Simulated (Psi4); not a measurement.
# M06-2X/def2-TZVPP run of CH3Cl (chloromethane)

What is the energy change on altering one bond length of CH3Cl (chloromethane) at M06-2X/def2-TZVPP? 

The results are computed with Psi4 1.11.

1 further run of the same task is left out (it didn't finish).

**What was measured.**

NIST CCCBDB quotes, for the gas: dipole moment 1.87 D.

The runs below are set against these values where they give the same quantity.

## 1. The molecule

CH3Cl has 5 atoms, charge 0, and is taken as a singlet. As SMILES, `CCl`. Geometry: relaxed at PBE0-D4/def2-TZVP.

Bond lengths: C1–Cl2 1.773 Å, C1–H3 1.087 Å, C1–H4 1.088 Å, C1–H5 1.088 Å. Angles: Cl2–C1–H3 108.7°, Cl2–C1–H4 108.7°, Cl2–C1–H5 108.6°, H3–C1–H4 110.3°, H3–C1–H5 110.3°, H4–C1–H5 110.3°.

## 2. The energy at M06-2X/def2-TZVPP

Contents of ch3cl.in:

```
memory 1.6 GB

molecule mol {
  0 1
  C     -0.120900     0.010000     0.051300
  Cl     1.469400    -0.290800    -0.672500
  H     -0.284800    -0.715400     0.844700
  H     -0.880000    -0.097100    -0.720100
  H     -0.133800     1.019700     0.455100
  symmetry c1
  no_reorient
  no_com
}

set {
  basis                def2-TZVPP
  puream               true
  e_convergence        1e-09
  d_convergence        1e-08
  scf_type             pk
  dft_radial_points    99
  dft_spherical_points 590
}

result = energy("m06-2x")
```

On the command line:

```console
$ psi4 -n 1 ch3cl.in ch3cl.out
```

ch3cl.out:

```text
[...]
  Running in c1 symmetry.
[...]
  Nuclear repulsion =   51.538287153676670
[...]
  Multiplicity = 1
[...]
  Nalpha       = 13
  Nbeta        = 13
[...]
    Number of basis functions: 115
[...]
   @RKS iter   1:  -500.00764750080577   -2.44424e-01   4.04988e-03 ADIIS/DIIS
[...]
   @RKS iter  10:  -500.09918741637199   -2.44427e-12   1.75540e-09 DIIS
[...]
    Orbital Energies [Eh]
    ---------------------
    Doubly Occupied:
       1A   -102.630264     2A    -10.593304     3A     -9.793144
       4A     -7.515166     5A     -7.509906     6A     -7.509906
       7A     -0.951068     8A     -0.765524     9A     -0.520477
      10A     -0.520451    11A     -0.473054    12A     -0.360261
      13A     -0.360255
[...]
  @RKS Final Energy:  -500.09918741637199
   => Energetics <=
    Nuclear Repulsion Energy =             51.5382871536766700
    One-Electron Energy =                -790.8997944636791999
    Two-Electron Energy =                 255.7796551345402634
    DFT Exchange-Correlation Energy =     -16.5173352409097660
    Empirical Dispersion Energy =           0.0000000000000000
    VV10 Nonlocal Energy =                  0.0000000000000000
    Total Energy =                       -500.0991874163719899
[...]
 Multipole Moments:
 ------------------------------------------------------------------------------------
     Multipole            Electronic (a.u.)      Nuclear  (a.u.)        Total (a.u.)
 ------------------------------------------------------------------------------------
 L = 1.  Multiply by 2.5417464519 to convert [e a0] to [Debye]
 Dipole X            :        -44.0592266           43.3801750           -0.6790516
 Dipole Y            :          8.9655707           -8.8371153            0.1284554
 Dipole Z            :         20.2362123          -19.9271620            0.3090503
 Magnitude           :                                                    0.7570495
[...]
```

Wall time 46 s (1 thread of Intel Xeon Platinum 8259CL at 2.50GHz (Skylake/Cascade Lake), shared host); peak memory 0.68 GiB.

## 3. The distorted shape: energy and forces at M06-2X/def2-TZVPP

Contents of input.json:

```json
{
  "schema_name": "qcschema_input",
  "schema_version": 1,
  "molecule": {
    "schema_name": "qcschema_molecule",
    "schema_version": 2,
    "symbols": ["C", "Cl", "H", "H", "H"],
    "geometry": [-0.07359916, 0.70432927, -0.65274164, 2.93163229, 0.13589965, -2.02052541, -0.538194, -1.35191007, 1.59625166, -1.50809026, 0.5019396, -2.11047637, -0.09797663, 2.61238574, 0.11032977],
    "molecular_charge": 0,
    "molecular_multiplicity": 1,
    "fix_symmetry": "c1",
    "fix_com": true,
    "fix_orientation": true
  },
  "driver": "gradient",
  "model": {
    "method": "m06-2x",
    "basis": "def2-TZVPP"
  },
  "keywords": {
    "puream": true,
    "e_convergence": 1e-09,
    "d_convergence": 1e-08,
    "scf_type": "pk",
    "dft_radial_points": 99,
    "dft_spherical_points": 590
  }
}
```

On the command line:

```console
$ psi4 --qcschema input.json -n 1 --memory 1600MB
```

stdout:

```text
[...]
  Running in c1 symmetry.
[...]
  Nuclear repulsion =   49.878094376736279
[...]
  Multiplicity = 1
[...]
  Nalpha       = 13
  Nbeta        = 13
[...]
    Number of basis functions: 115
[...]
   @RKS iter   1:  -499.92447664238500   -3.33430e-01   3.83598e-03 DIIS/ADIIS
[...]
   @RKS iter  11:  -500.02055050644469   -2.50111e-12   1.85811e-09 DIIS
[...]
    Orbital Energies [Eh]
    ---------------------
    Doubly Occupied:
       1A   -102.639124     2A    -10.632849     3A     -9.801601
       4A     -7.523589     5A     -7.518455     6A     -7.518262
       7A     -0.952597     8A     -0.747762     9A     -0.526364
      10A     -0.485216    11A     -0.445212    12A     -0.366336
      13A     -0.344284
[...]
  @RKS Final Energy:  -500.02055050644469
   => Energetics <=
    Nuclear Repulsion Energy =             49.8780943767362785
    One-Electron Energy =                -787.4757373617212579
    Two-Electron Energy =                 254.0325105139768880
    DFT Exchange-Correlation Energy =     -16.4554180354365762
    Empirical Dispersion Energy =           0.0000000000000000
    VV10 Nonlocal Energy =                  0.0000000000000000
    Total Energy =                       -500.0205505064446925
[...]
 Multipole Moments:
 ------------------------------------------------------------------------------------
     Multipole            Electronic (a.u.)      Nuclear  (a.u.)        Total (a.u.)
 ------------------------------------------------------------------------------------
 L = 1.  Multiply by 2.5417464519 to convert [e a0] to [Debye]
 Dipole X            :        -47.8225459           47.2518931           -0.5706528
 Dipole Y            :         -8.0978584            8.2986849            0.2008265
 Dipole Z            :         38.8407313          -38.6692767            0.1714545
 Magnitude           :                                                    0.6287866
[...]
  -Total Gradient:
     Atom            X                  Y                   Z
    ------   -----------------  -----------------  -----------------
       1        0.004760077053     0.050635324743    -0.051127861417
       2        0.006886802520     0.000057565339    -0.004422512264
       3       -0.011638996571    -0.064605637322     0.068782646442
       4        0.000099361448     0.007125387663    -0.006435454176
       5       -0.000114639391     0.006784538111    -0.006789428469
[...]
```

The result, in JSON:

```text
{
 "driver": "gradient",
 "model": {
  "method": "m06-2x",
  "basis": "def2-TZVPP"
 },
 "success": true,
 "return_result": [0.0047600770527020525, 0.05063532474338059, -0.05112786141676296, 0.006886802519959281, 5.7565339146681965e-05, -0.004422512264449008, -0.011638996571308161, -0.06460563732216863, 0.06878264644163265, 9.936144801407643e-05, 0.007125387663305992, -0.0064354541757255385, -0.00011463939101602017, 0.006784538110614205, -0.0067894284688673825],
 "properties": {
  "calcinfo_nbasis": 115,
  "calcinfo_nmo": 115,
  "calcinfo_nalpha": 13,
  "calcinfo_nbeta": 13,
  "calcinfo_natom": 5,
  "nuclear_repulsion_energy": 49.87809437673628,
  "return_energy": -500.0205505064447,
  "return_gradient": [0.0047600770527020525, 0.05063532474338059, -0.05112786141676296, 0.006886802519959281, 5.7565339146681965e-05, -0.004422512264449008, -0.011638996571308161, -0.06460563732216863, 0.06878264644163265, 9.936144801407643e-05, 0.007125387663305992, -0.0064354541757255385, -0.00011463939101602017, 0.006784538110614205, -0.0067894284688673825],
  "scf_one_electron_energy": -787.4757373617213,
  "scf_two_electron_energy": 254.0325105139769,
  "scf_xc_energy": -16.455418035436576,
  "scf_dipole_moment": [-0.5706527840192024, 0.20082652562495085, 0.17145451183920102],
  "scf_total_energy": -500.0205505064447,
  "scf_total_gradient": [0.0047600770527020525, 0.05063532474338059, -0.05112786141676296, 0.006886802519959281, 5.7565339146681965e-05, -0.004422512264449008, -0.011638996571308161, -0.06460563732216863, 0.06878264644163265, 9.936144801407643e-05, 0.007125387663305992, -0.0064354541757255385, -0.00011463939101602017, 0.006784538110614205, -0.0067894284688673825],
  "scf_iterations": 11
 }
}
```

Run time: 60 s. Hardware: 1 thread of Intel Xeon Platinum 8259CL at 2.50GHz (Skylake/Cascade Lake), shared host; peak memory 0.68 GiB.

## 4. Results

Level: M06-2X/def2-TZVPP.

```
                                                         quantity          value
                                        first shape: total energy  -500.09919 Eh
                                       first shape: dipole moment         1.92 D
                                         first shape: HOMO energy       -9.80 eV
                                         first shape: LUMO energy        1.76 eV
                                       first shape: HOMO–LUMO gap       11.56 eV
                                    distorted shape: total energy  -500.02055 Eh
                                   distorted shape: dipole moment         1.60 D
                                     distorted shape: HOMO energy       -9.37 eV
                                     distorted shape: LUMO energy        0.14 eV
                                   distorted shape: HOMO–LUMO gap        9.51 eV
                        distorted shape: largest force on an atom     4.889 eV/Å
energy change with the C1–H3 bond stretched from 1.087 to 1.631 Å       2.140 eV
```

What this shows: With the C1–H3 bond stretched from 1.087 to 1.631 Å the energy rises by 2.14 eV (49 kcal/mol). The first shape isn't relaxed at this level, so the change isn't measured from a minimum. Experiment gives 1.87 D for the dipole moment (NIST CCCBDB), so the computed value is 0.05 D (2.9 %) too high.
